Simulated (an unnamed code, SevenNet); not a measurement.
# Ladder of methods for the elastic constant C13 of hcp Mg

Reference value: 21.7 GPa (measured, 0 K, extrapolated to 0 K; zero-point effects included; as tabulated in Ibrahim et al. (2023), arXiv:2305.03577).

Q: Put these levels in order of the elastic constant C13 that they give for hcp Mg, smallest first: LDA (unnamed code), PBEsol (unnamed code), SevenNet-0 (SevenNet).

A: PBEsol (20.1 GPa), LDA (21.9 GPa), SevenNet-0 (31.2 GPa)

Unless a cell is named, each level is at its own relaxed cell (SevenNet-0 22.96, LDA 21.61, PBEsol 22.51 Å³/atom).

Differences against the reference: SevenNet-0 +44 %, LDA +0.9 %, PBEsol -7.4 %.

The reference is extrapolated to 0 K but still includes zero-point effects, while the calculations are for a static lattice, so the differences are not the levels' errors alone.  Each level is taken at its own relaxed cell. The unnamed code's density-functional and Hartree–Fock values are scalar-relativistic unless marked +SOC, with PAW data made under PBE.

Machine-learned potentials (SevenNet-0) are trained on DFT data, which may include these solids.

Differences are worked out from the printed values.
